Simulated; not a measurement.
**SiNH3 (singlet): PBE, r2SCAN, PBE0, B3LYP, wB97M-V, B2PLYP, RPA-PBE over vertical spin and charge gaps, cc-pVDZ**

Aim: run SiNH3 (singlet) with these functionals over vertical spin and charge gaps, and hold them against the top wave-function level at the same points.

Program: an electronic-structure code, Gaussian basis. Level of theory: cc-pVDZ, all electrons in the functionals, frozen cores in the correlation of double hybrids and RPA. These are calculated values, not measurements.

The runs, in order: PBE, r2SCAN, PBE0, B3LYP, wB97M-V, B2PLYP, RPA-PBE, at charge 0, singlet; charge 0, triplet; charge 1, doublet.

9 further runs of the same task are left out: 5 for a known fault of the program, 4 set aside as unsound or not needed.

### Step 1. The system

The geometry is a PBE0/def2-TZVP stationary point (not a proven minimum).

5 atoms, charge 0, spin multiplicity 1.

Atoms are counted from 1 here; the program's logs count them from 0.

Bond lengths: Si1–N2 1.593 Å, Si1–H3 1.490 Å, Si1–H4 1.477 Å, N2–H5 1.012 Å. Angles: N2–Si1–H3 129.4°, N2–Si1–H4 118.1°, H3–Si1–H4 112.5°, Si1–N2–H5 121.2°.

As a file:

```
Si    0.00000   -0.02976    0.50449
N     0.00000    0.11421   -1.08176
H     0.00000   -1.26201    1.34271
H     0.00000    1.20454    1.31503
H     0.00000   -0.70033   -1.68234
```

No dispersion term is added; wB97M-V holds VV10 nonlocal correlation. B3LYP takes the VWN-RPA correlation.

The geometry shown and the zero of energy belong to the point charge 0, singlet. The yardstick, UCCSDT(Q), and other wave-function levels (R restricted, U unrestricted, valence and pair active spaces) come from earlier runs.

### Step 2. PBE, charge 0, singlet

in.yaml

```yaml
crystal:
  periodic: [false, false, false]
  atoms:
    - {symbol: Si, position_ang: [0.000000, -0.029760, 0.504488]}
    - {symbol: N, position_ang: [0.000000, 0.114205, -1.081764]}
    - {symbol: H, position_ang: [0.000000, -1.262006, 1.342706]}
    - {symbol: H, position_ang: [0.000000, 1.204545, 1.315030]}
    - {symbol: H, position_ang: [0.000000, -0.700331, -1.682342]}
basis:
  gaussian: {orbitals: cc-pVDZ}
magnetization: {spin_polarized: true, initial_magnetization: 0}
hamiltonian: {xc: {name: PBE}}
output: {orbitals: {seedname: orbitals}}
```

Launch:

```
$ dft run in.yaml --threads 1 --pin off --events-out ev --progress --plain --max-ram 4096MiB --backend cpu
```

The program printed:

```text
Functional definition: PBE
  name "PBE"
  cite "Perdew, Burke & Ernzerhof, Phys. Rev. Lett. 77, 3865 (1996) doi:10.1103/PhysRevLett.77.3865"
  parent pbe
  parameter kappa = 0.804
  parameter beta = 0.06672455060314922
  exchange = pbe_x(kappa = kappa, mu = beta*pi^2/3)
  correlation = pbe_c(beta = beta)
610 factors; their error is unknown
mean field evaluation 1: about -9397.6105 eV, gradient 5.0e1 eV
mean field evaluation 2: about -9293.0153 eV, gradient 1.1e2 eV
mean field evaluation 4: about -9408.4125 eV, gradient 9.2e0 eV
mean field evaluation 8: about -9409.0406 eV, gradient 1.6e-1 eV
mean field evaluation 16: about -9409.0275 eV, gradient 4.0e-5 eV
mean field -9409.02754991 eV, -345.7753847913 hartree, gradient 4.0e-5 eV, S^2 0.000000; 0 other end points of the search recorded, 0 dependent functions left out
reference -9409.02757870 eV, -345.7753858491 hartree; 12, 12 occupied and 35, 35 virtual orbitals, 610 factors
Total energy: -9409.02757870 eV, -345.7753858491 hartree
```

It took 1.1 s on 1 thread of AMD EPYC 7R13, shared host.

From the report: ⟨S²⟩ of the determinant 0.000 (pure singlet: 0.00).

### Step 3. PBE, charge 0, triplet

in.yaml: that of step 2 with these lines changed.

```diff
@@ -10,3 +10,3 @@
   gaussian: {orbitals: cc-pVDZ}
-magnetization: {spin_polarized: true, initial_magnetization: 0}
+magnetization: {spin_polarized: true, initial_magnetization: 2}
 hamiltonian: {xc: {name: PBE}}
```

Same command.

The program printed:

```text
Functional definition: PBE
  name "PBE"
  cite "Perdew, Burke & Ernzerhof, Phys. Rev. Lett. 77, 3865 (1996) doi:10.1103/PhysRevLett.77.3865"
  parent pbe
  parameter kappa = 0.804
  parameter beta = 0.06672455060314922
  exchange = pbe_x(kappa = kappa, mu = beta*pi^2/3)
  correlation = pbe_c(beta = beta)
610 factors; their error is unknown
mean field evaluation 1: about -9396.0455 eV, gradient 4.5e1 eV
mean field evaluation 2: about -9315.0871 eV, gradient 1.0e2 eV
mean field evaluation 4: about -9402.6542 eV, gradient 1.9e1 eV
mean field evaluation 8: about -9405.3272 eV, gradient 7.4e-2 eV
mean field evaluation 16: about -9405.3138 eV, gradient 8.5e-4 eV
mean field evaluation 32: about -9405.4554 eV, gradient 2.0e-5 eV
mean field evaluation 64: about -9405.4176 eV, gradient 2.4e-1 eV
mean field -9405.45541389 eV, -345.6441112138 hartree, gradient 1.0e-6 eV, S^2 2.007407; 4 other end points of the search recorded, 0 dependent functions left out
reference -9405.45544448 eV, -345.6441123380 hartree; 13, 11 occupied and 34, 36 virtual orbitals, 610 factors
Total energy: -9405.45544448 eV, -345.6441123380 hartree
```

Wall time 4.2 s (1 thread of AMD EPYC 7R13, shared host).

From the report: ⟨S²⟩ of the determinant 2.007 (pure triplet: 2.00).

From charge 0, singlet: +344.7 kJ/mol.

### Step 4. PBE, charge 1, doublet

in.yaml: that of step 3 with these lines changed.

```diff
@@ -10,3 +10,4 @@
   gaussian: {orbitals: cc-pVDZ}
-magnetization: {spin_polarized: true, initial_magnetization: 2}
+total_charge: 1
+magnetization: {spin_polarized: true, initial_magnetization: 1}
 hamiltonian: {xc: {name: PBE}}
```

Launched as before.

The program printed:

```text
Functional definition: PBE
  name "PBE"
  cite "Perdew, Burke & Ernzerhof, Phys. Rev. Lett. 77, 3865 (1996) doi:10.1103/PhysRevLett.77.3865"
  parent pbe
  parameter kappa = 0.804
  parameter beta = 0.06672455060314922
  exchange = pbe_x(kappa = kappa, mu = beta*pi^2/3)
  correlation = pbe_c(beta = beta)
610 factors; their error is unknown
mean field evaluation 1: about -9369.6240 eV, gradient 7.6e1 eV
mean field evaluation 2: about -9192.5400 eV, gradient 1.3e2 eV
mean field evaluation 4: about -9390.7994 eV, gradient 3.5e1 eV
mean field evaluation 8: about -9399.2495 eV, gradient 1.2e-1 eV
mean field evaluation 16: about -9399.2348 eV, gradient 2.7e-3 eV
mean field evaluation 32: about -9398.7887 eV, gradient 3.1e-6 eV
mean field -9399.23478815 eV, -345.4155074342 hartree, gradient 9.1e-6 eV, S^2 0.758860; 4 other end points of the search recorded, 0 dependent functions left out
reference -9399.23481519 eV, -345.4155084279 hartree; 12, 11 occupied and 35, 36 virtual orbitals, 610 factors
Total energy: -9399.23481519 eV, -345.4155084279 hartree
```

Wall time 2.2 s (1 thread of AMD EPYC 7R13, shared host).

From the report: ⟨S²⟩ of the determinant 0.759 (pure doublet: 0.75).

From charge 0, singlet: +944.9 kJ/mol.

### Step 5. r2SCAN, charge 0, singlet

in.yaml: that of step 4 with these lines changed.

```diff
@@ -10,5 +10,4 @@
   gaussian: {orbitals: cc-pVDZ}
-total_charge: 1
-magnetization: {spin_polarized: true, initial_magnetization: 1}
-hamiltonian: {xc: {name: PBE}}
-output: {orbitals: {seedname: orbitals}}
+magnetization: {spin_polarized: true, initial_magnetization: 0}
+hamiltonian: {xc: {name: r2SCAN}}
+output: {forces: true}
```

Same command.

The program printed, shortened:

```text
Functional definition: r2SCAN
  name "r2SCAN"
  cite "Furness, Kaplan, Ning, Perdew & Sun, J. Phys. Chem. Lett. 11, 8208 (2020) doi:10.1021/acs.jpclett.0c02405"
  cite "Furness, Kaplan, Ning, Perdew & Sun, J. Phys. Chem. Lett. 11, 9248 (2020) doi:10.1021/acs.jpclett.0c03077"
  parent r2scan
[...]
610 factors; their error is unknown
[...]
mean field -9413.37990134 eV, -345.9353307561 hartree, gradient 5.7e-6 eV, S^2 0.000000; 1 other end points of the search recorded, 0 dependent functions left out
[...]
reference -9413.37991026 eV, -345.9353310838 hartree; 12, 12 occupied and 35, 35 virtual orbitals, 610 factors
Total energy: -9413.37991026 eV, -345.9353310838 hartree
Atom 0 at     0.000000    -0.029760     0.504488 Å, force     0.000000    -0.256798     0.864247 eV/Å
Atom 1 at     0.000000     0.114205    -1.081764 Å, force     0.000000     0.625515    -0.926897 eV/Å
Atom 2 at     0.000000    -1.262006     1.342706 Å, force    -0.000000    -0.199043     0.177653 eV/Å
Atom 3 at     0.000000     1.204545     1.315030 Å, force     0.000000     0.216642     0.071695 eV/Å
Atom 4 at     0.000000    -0.700331    -1.682342 Å, force    -0.000000    -0.386315    -0.186699 eV/Å
Dipole moment:    -0.000000    -0.263218     0.315020 e Å
```

It took 2.4 s on 1 thread of AMD EPYC 7R13, shared host.

From the report: ⟨S²⟩ of the determinant 0.000 (pure singlet: 0.00).

### Step 6. r2SCAN, charge 0, triplet

in.yaml: that of step 5 with these lines changed.

```diff
@@ -10,3 +10,3 @@
   gaussian: {orbitals: cc-pVDZ}
-magnetization: {spin_polarized: true, initial_magnetization: 0}
+magnetization: {spin_polarized: true, initial_magnetization: 2}
 hamiltonian: {xc: {name: r2SCAN}}
```

The command is unchanged.

The program printed, shortened:

```text
Functional definition: r2SCAN
  name "r2SCAN"
  cite "Furness, Kaplan, Ning, Perdew & Sun, J. Phys. Chem. Lett. 11, 8208 (2020) doi:10.1021/acs.jpclett.0c02405"
  cite "Furness, Kaplan, Ning, Perdew & Sun, J. Phys. Chem. Lett. 11, 9248 (2020) doi:10.1021/acs.jpclett.0c03077"
  parent r2scan
[...]
610 factors; their error is unknown
[...]
mean field -9410.11554858 eV, -345.8153680049 hartree, gradient 6.4e-6 eV, S^2 2.014817; 4 other end points of the search recorded, 0 dependent functions left out
[...]
reference -9410.11555807 eV, -345.8153683538 hartree; 13, 11 occupied and 34, 36 virtual orbitals, 610 factors
Total energy: -9410.11555807 eV, -345.8153683538 hartree
Atom 0 at     0.000000    -0.029760     0.504488 Å, force    -0.000000    -0.651442     8.415762 eV/Å
Atom 1 at     0.000000     0.114205    -1.081764 Å, force     0.000000     0.978216    -7.586286 eV/Å
Atom 2 at     0.000000    -1.262006     1.342706 Å, force     0.000000    -0.193197    -0.259149 eV/Å
Atom 3 at     0.000000     1.204545     1.315030 Å, force     0.000000     0.226737    -0.184544 eV/Å
Atom 4 at     0.000000    -0.700331    -1.682342 Å, force    -0.000000    -0.360315    -0.385783 eV/Å
Dipole moment:    -0.000000    -0.258418    -0.234674 e Å
```

Wall time 7.5 s (1 thread of AMD EPYC 7R13, shared host).

From the report: ⟨S²⟩ of the determinant 2.015 (pure triplet: 2.00).

From charge 0, singlet: +315.0 kJ/mol.

### Step 7. r2SCAN, charge 1, doublet

in.yaml: that of step 6 with these lines changed.

```diff
@@ -10,3 +10,4 @@
   gaussian: {orbitals: cc-pVDZ}
-magnetization: {spin_polarized: true, initial_magnetization: 2}
+total_charge: 1
+magnetization: {spin_polarized: true, initial_magnetization: 1}
 hamiltonian: {xc: {name: r2SCAN}}
```

The command is unchanged.

The program printed, shortened:

```text
Functional definition: r2SCAN
  name "r2SCAN"
  cite "Furness, Kaplan, Ning, Perdew & Sun, J. Phys. Chem. Lett. 11, 8208 (2020) doi:10.1021/acs.jpclett.0c02405"
  cite "Furness, Kaplan, Ning, Perdew & Sun, J. Phys. Chem. Lett. 11, 9248 (2020) doi:10.1021/acs.jpclett.0c03077"
  parent r2scan
[...]
610 factors; their error is unknown
[...]
mean field -9403.65659050 eV, -345.5780056735 hartree, gradient 1.0e-5 eV, S^2 0.766542; 4 other end points of the search recorded, 0 dependent functions left out
[...]
reference -9403.65659976 eV, -345.5780060137 hartree; 12, 11 occupied and 35, 36 virtual orbitals, 610 factors
Total energy: -9403.65659976 eV, -345.5780060137 hartree
Atom 0 at     0.000000    -0.029760     0.504488 Å, force     0.000000     1.701999     3.430544 eV/Å
Atom 1 at     0.000000     0.114205    -1.081764 Å, force    -0.000000    -1.562654    -0.965987 eV/Å
Atom 2 at     0.000000    -1.262006     1.342706 Å, force    -0.000000    -0.534769    -0.602329 eV/Å
Atom 3 at     0.000000     1.204545     1.315030 Å, force     0.000000     0.163329    -0.103189 eV/Å
Atom 4 at     0.000000    -0.700331    -1.682342 Å, force     0.000000     0.232095    -1.759038 eV/Å
Dipole moment:    -0.000000    -0.282685     0.154275 e Å
```

Run time: 7 s. Hardware: 1 thread of AMD EPYC 7R13, shared host.

From the report: ⟨S²⟩ of the determinant 0.767 (pure doublet: 0.75).

From charge 0, singlet: +938.2 kJ/mol.

### Step 8. PBE0, charge 0, singlet

in.yaml: that of step 7 with these lines changed.

```diff
@@ -10,5 +10,4 @@
   gaussian: {orbitals: cc-pVDZ}
-total_charge: 1
-magnetization: {spin_polarized: true, initial_magnetization: 1}
-hamiltonian: {xc: {name: r2SCAN}}
-output: {forces: true}
+magnetization: {spin_polarized: true, initial_magnetization: 0}
+hamiltonian: {xc: {name: PBE0}}
+output: {forces: true, orbitals: {seedname: orbitals}}
```

Same command.

The program printed, shortened:

```text
Functional definition: PBE0
  name "PBE0"
  cite "Adamo & Barone, J. Chem. Phys. 110, 6158 (1999) doi:10.1063/1.478522"
  cite "Perdew, Burke & Ernzerhof, Phys. Rev. Lett. 77, 3865 (1996) doi:10.1103/PhysRevLett.77.3865"
  parent pbe
[...]
449 factors; integrals over basis functions are off by at most 1.2e-3 eV
[...]
mean field -9409.80101169 eV, -345.8038089873 hartree, gradient 3.0e-5 eV, S^2 0.000000; 0 other end points of the search recorded, 0 dependent functions left out
[...]
reference -9409.80103315 eV, -345.8038097760 hartree; 12, 12 occupied and 35, 35 virtual orbitals, 449 factors
Total energy: -9409.80103315 eV, -345.8038097760 hartree
Atom 0 at     0.000000    -0.029760     0.504488 Å, force     0.000000    -0.226907     0.654165 eV/Å
Atom 1 at     0.000000     0.114205    -1.081764 Å, force    -0.000000     0.506885    -0.766715 eV/Å
Atom 2 at     0.000000    -1.262006     1.342706 Å, force    -0.000000    -0.189261     0.152287 eV/Å
Atom 3 at     0.000000     1.204545     1.315030 Å, force    -0.000000     0.223368     0.092707 eV/Å
Atom 4 at     0.000000    -0.700331    -1.682342 Å, force     0.000000    -0.314085    -0.132444 eV/Å
Dipole moment:    -0.000000    -0.271517     0.336381 e Å
```

Run time: 1.3 s. Hardware: 1 thread of AMD EPYC 7R13, shared host.

From the report: ⟨S²⟩ of the determinant 0.000 (pure singlet: 0.00).

### Step 9. PBE0, charge 0, triplet

in.yaml: that of step 8 with these lines changed.

```diff
@@ -10,3 +10,3 @@
   gaussian: {orbitals: cc-pVDZ}
-magnetization: {spin_polarized: true, initial_magnetization: 0}
+magnetization: {spin_polarized: true, initial_magnetization: 2}
 hamiltonian: {xc: {name: PBE0}}
```

Launched as before.

The program printed, shortened:

```text
Functional definition: PBE0
  name "PBE0"
  cite "Adamo & Barone, J. Chem. Phys. 110, 6158 (1999) doi:10.1063/1.478522"
  cite "Perdew, Burke & Ernzerhof, Phys. Rev. Lett. 77, 3865 (1996) doi:10.1103/PhysRevLett.77.3865"
  parent pbe
[...]
449 factors; integrals over basis functions are off by at most 1.2e-3 eV
[...]
mean field -9406.50731108 eV, -345.6827677225 hartree, gradient 8.2e-6 eV, S^2 2.009886; 2 other end points of the search recorded, 0 dependent functions left out
[...]
reference -9406.50733386 eV, -345.6827685599 hartree; 13, 11 occupied and 34, 36 virtual orbitals, 449 factors
Total energy: -9406.50733386 eV, -345.6827685599 hartree
Atom 0 at     0.000000    -0.029760     0.504488 Å, force     0.000000    -0.657148     8.354124 eV/Å
Atom 1 at     0.000000     0.114205    -1.081764 Å, force    -0.000000     0.932126    -7.554247 eV/Å
Atom 2 at     0.000000    -1.262006     1.342706 Å, force     0.000000    -0.190326    -0.278286 eV/Å
Atom 3 at     0.000000     1.204545     1.315030 Å, force     0.000000     0.238494    -0.180210 eV/Å
Atom 4 at     0.000000    -0.700331    -1.682342 Å, force     0.000000    -0.323146    -0.341380 eV/Å
Dipole moment:    -0.000000    -0.263437    -0.224447 e Å
```

Run time: 3.7 s. Hardware: 1 thread of AMD EPYC 7R13, shared host.

From the report: ⟨S²⟩ of the determinant 2.010 (pure triplet: 2.00).

From charge 0, singlet: +317.8 kJ/mol.

### Step 10. PBE0, charge 1, doublet

in.yaml: that of step 9 with these lines changed.

```diff
@@ -10,3 +10,4 @@
   gaussian: {orbitals: cc-pVDZ}
-magnetization: {spin_polarized: true, initial_magnetization: 2}
+total_charge: 1
+magnetization: {spin_polarized: true, initial_magnetization: 1}
 hamiltonian: {xc: {name: PBE0}}
```

The command is unchanged.

The program printed, shortened:

```text
Functional definition: PBE0
  name "PBE0"
  cite "Adamo & Barone, J. Chem. Phys. 110, 6158 (1999) doi:10.1063/1.478522"
  cite "Perdew, Burke & Ernzerhof, Phys. Rev. Lett. 77, 3865 (1996) doi:10.1103/PhysRevLett.77.3865"
  parent pbe
[...]
449 factors; integrals over basis functions are off by at most 1.2e-3 eV
[...]
mean field -9400.08284954 eV, -345.4466731155 hartree, gradient 8.2e-6 eV, S^2 0.762480; 1 other end points of the search recorded, 0 dependent functions left out
[...]
reference -9400.08287012 eV, -345.4466738718 hartree; 12, 11 occupied and 35, 36 virtual orbitals, 449 factors
Total energy: -9400.08287012 eV, -345.4466738718 hartree
Atom 0 at     0.000000    -0.029760     0.504488 Å, force     0.000000     1.641387     3.485987 eV/Å
Atom 1 at     0.000000     0.114205    -1.081764 Å, force    -0.000000    -1.585965    -1.034327 eV/Å
Atom 2 at     0.000000    -1.262006     1.342706 Å, force    -0.000000    -0.520802    -0.626241 eV/Å
Atom 3 at     0.000000     1.204545     1.315030 Å, force     0.000000     0.193170    -0.108331 eV/Å
Atom 4 at     0.000000    -0.700331    -1.682342 Å, force     0.000000     0.272209    -1.717087 eV/Å
Dipole moment:    -0.000000    -0.279376     0.151676 e Å
```

Run time: 2.2 s. Hardware: 1 thread of AMD EPYC 7R13, shared host.

From the report: ⟨S²⟩ of the determinant 0.762 (pure doublet: 0.75).

From charge 0, singlet: +937.7 kJ/mol.

### Step 11. B3LYP, charge 0, singlet

in.yaml: that of step 10 with these lines changed.

```diff
@@ -10,5 +10,3 @@
   gaussian: {orbitals: cc-pVDZ}
-total_charge: 1
-magnetization: {spin_polarized: true, initial_magnetization: 1}
-hamiltonian: {xc: {name: PBE0}}
-output: {forces: true, orbitals: {seedname: orbitals}}
+magnetization: {spin_polarized: true, initial_magnetization: 0}
+hamiltonian: {xc: {name: B3LYP}}
```

The command is unchanged.

The program printed, shortened:

```text
Functional definition: B3LYP
  name "B3LYP"
  cite "Stephens, Devlin, Chabalowski & Frisch, J. Phys. Chem. 98, 11623 (1994) doi:10.1021/j100096a001"
  cite "Becke, Phys. Rev. A 38, 3098 (1988) doi:10.1103/PhysRevA.38.3098"
  cite "Lee, Yang & Parr, Phys. Rev. B 37, 785 (1988) doi:10.1103/PhysRevB.37.785"
  cite "Vosko, Wilk & Nusair, Can. J. Phys. 58, 1200 (1980) doi:10.1139/p80-159"
[...]
449 factors; integrals over basis functions are off by at most 1.2e-3 eV
[...]
mean field -9415.59520668 eV, -346.0167417259 hartree, gradient 5.6e-5 eV, S^2 0.000000; 0 other end points of the search recorded, 0 dependent functions left out
reference -9415.59540747 eV, -346.0167491049 hartree; 12, 12 occupied and 35, 35 virtual orbitals, 449 factors
Total energy: -9415.59540747 eV, -346.0167491049 hartree
```

Run time: 1.2 s. Hardware: 1 thread of AMD EPYC 7R13, shared host.

From the report: ⟨S²⟩ of the determinant 0.000 (pure singlet: 0.00).

### Step 12. B3LYP, charge 0, triplet

in.yaml: that of step 11 with these lines changed.

```diff
@@ -10,3 +10,3 @@
   gaussian: {orbitals: cc-pVDZ}
-magnetization: {spin_polarized: true, initial_magnetization: 0}
+magnetization: {spin_polarized: true, initial_magnetization: 2}
 hamiltonian: {xc: {name: B3LYP}}
```

Same command.

The program printed, shortened:

```text
Functional definition: B3LYP
  name "B3LYP"
  cite "Stephens, Devlin, Chabalowski & Frisch, J. Phys. Chem. 98, 11623 (1994) doi:10.1021/j100096a001"
  cite "Becke, Phys. Rev. A 38, 3098 (1988) doi:10.1103/PhysRevA.38.3098"
  cite "Lee, Yang & Parr, Phys. Rev. B 37, 785 (1988) doi:10.1103/PhysRevB.37.785"
  cite "Vosko, Wilk & Nusair, Can. J. Phys. 58, 1200 (1980) doi:10.1139/p80-159"
[...]
449 factors; integrals over basis functions are off by at most 1.2e-3 eV
[...]
mean field -9412.12540155 eV, -345.8892287392 hartree, gradient 4.8e-6 eV, S^2 2.007554; 2 other end points of the search recorded, 0 dependent functions left out
reference -9412.12560558 eV, -345.8892362373 hartree; 13, 11 occupied and 34, 36 virtual orbitals, 449 factors
Total energy: -9412.12560558 eV, -345.8892362373 hartree
```

Wall time 3.6 s (1 thread of AMD EPYC 7R13, shared host).

From the report: ⟨S²⟩ of the determinant 2.008 (pure triplet: 2.00).

From charge 0, singlet: +334.8 kJ/mol.

### Step 13. B3LYP, charge 1, doublet

in.yaml: that of step 12 with these lines changed.

```diff
@@ -10,3 +10,4 @@
   gaussian: {orbitals: cc-pVDZ}
-magnetization: {spin_polarized: true, initial_magnetization: 2}
+total_charge: 1
+magnetization: {spin_polarized: true, initial_magnetization: 1}
 hamiltonian: {xc: {name: B3LYP}}
```

Same command.

The program printed, shortened:

```text
Functional definition: B3LYP
  name "B3LYP"
  cite "Stephens, Devlin, Chabalowski & Frisch, J. Phys. Chem. 98, 11623 (1994) doi:10.1021/j100096a001"
  cite "Becke, Phys. Rev. A 38, 3098 (1988) doi:10.1103/PhysRevA.38.3098"
  cite "Lee, Yang & Parr, Phys. Rev. B 37, 785 (1988) doi:10.1103/PhysRevB.37.785"
  cite "Vosko, Wilk & Nusair, Can. J. Phys. 58, 1200 (1980) doi:10.1139/p80-159"
[...]
449 factors; integrals over basis functions are off by at most 1.2e-3 eV
[...]
mean field -9405.81902799 eV, -345.6574737856 hartree, gradient 3.9e-6 eV, S^2 0.760391; 1 other end points of the search recorded, 0 dependent functions left out
reference -9405.81920995 eV, -345.6574804726 hartree; 12, 11 occupied and 35, 36 virtual orbitals, 449 factors
Total energy: -9405.81920995 eV, -345.6574804726 hartree
```

It took 2.4 s on 1 thread of AMD EPYC 7R13, shared host.

From the report: ⟨S²⟩ of the determinant 0.760 (pure doublet: 0.75).

From charge 0, singlet: +943.3 kJ/mol.

(Continued in part 2 of 2.)
